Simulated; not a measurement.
Bi2Se3 (R-3m): measured values beside static-lattice DFT from the program (plane waves, PAW), each functional on its own relaxed cell.

Basis and source of the measured values:
- a, c: temperature not stated; as given in Xin Luo, Michael B. Sullivan, Su Ying Quek, Physical Review B (2012), arXiv:1308.1523
- gap: temperature not stated; as given in Sudong Park, Byungki Ryu, Journal of the Korean Physical Society (2016), arXiv:1610.06451
- ΔH_f: room temperature; 298 K; as given in Amanda Wang, Ryan Kingsbury, Matthew McDermott et al., Scientific Reports (2021), doi:10.1038/s41598-021-94550-5

| quantity | measured | LDA | PBE+D3(BJ) | r²SCAN+D4 |
|---|---|---|---|---|
| a (Å) | 4.143 | 4.104 | 4.145 | 4.149 |
| c (Å) | 28.636 | 27.937 | 28.433 | 29.471 |
| gap (eV) | 0.30 | 0.00 | 0.16 | 0.68 |
| ΔH_f (eV/atom) | -0.29 | -0.37 | -0.40 | -0.44 |
| gap with spin–orbit coupling (eV) | 0.30 | – | – | 0.03 |

Where the basis is not the static lattice, differences also hold thermal and zero-point effects, which the calculations leave out.

Weakly bound layers, chains or molecules computed without a dispersion correction, so cells and soft constants are ill determined: Bi2Se3, R-3m (Bi on 6c, Se on 3a, Se on 6c) with LDA. All cells were relaxed under the symmetry of their starts (and spin orders); stability against distortions was not tested throughout. Spin–orbit coupling is left out wherever it is not named.

Potentials: the earlier of the program's two PAW sets. The files were generated under PBE; for other functionals the program regenerates the frozen cores, and for LDA and PBEsol the local potential too.

The program is a plane-wave DFT code.

Formation energies count from the lowest solids of the elements computed at the same level, not from gases.
